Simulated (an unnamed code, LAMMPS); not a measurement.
# Ladder of methods for the high-frequency dielectric constant of rock-salt BaO

Reference value: 3.61 (measured, temperature not stated, no zero-point or thermal correction; as tabulated in Pishtshev (2010), arXiv:1006.0353).

### Question
What do ionic model lewis1985b, ionic model lewis1985c, LDA, PBE, PBEsol give, and how far is each from the reference?

### Answer

```tsv
level (code)	value	cell (Å³/atom)	difference (%)
ionic model lewis1985b (shell model, LAMMPS)	3.90	20.94	+8.0
ionic model lewis1985c (shell model, LAMMPS)	3.91	21.11	+8.3
LDA (unnamed code)	4.28	20.06	+18.6
PBE (unnamed code)	4.18	21.65	+15.8
PBEsol (unnamed code)	4.28	20.68	+18.6
```

Leaving aside ionic model lewis1985b, ionic model lewis1985c, which can be fitted to such values or carry a doubt: Of these levels PBE (+15.8 %) comes nearest. Farthest off: LDA (+18.6 %), PBEsol (+18.6 %). Within 20 %: LDA, PBE, PBEsol.

The measured value isn't corrected to a static lattice, so vibrations enter the comparison.  Each level is taken at its own relaxed cell. The unnamed code's density-functional and Hartree–Fock values are scalar-relativistic unless marked +SOC, with PAW data made under PBE.

Empirical potentials (ionic model lewis1985b, ionic model lewis1985c) are fitted to chosen data, which need not cover the solid at hand: agreement can be built in, and what lay outside the fit can be far off.

Differences are worked out from the printed values.

The unnamed code is an electronic-structure program.
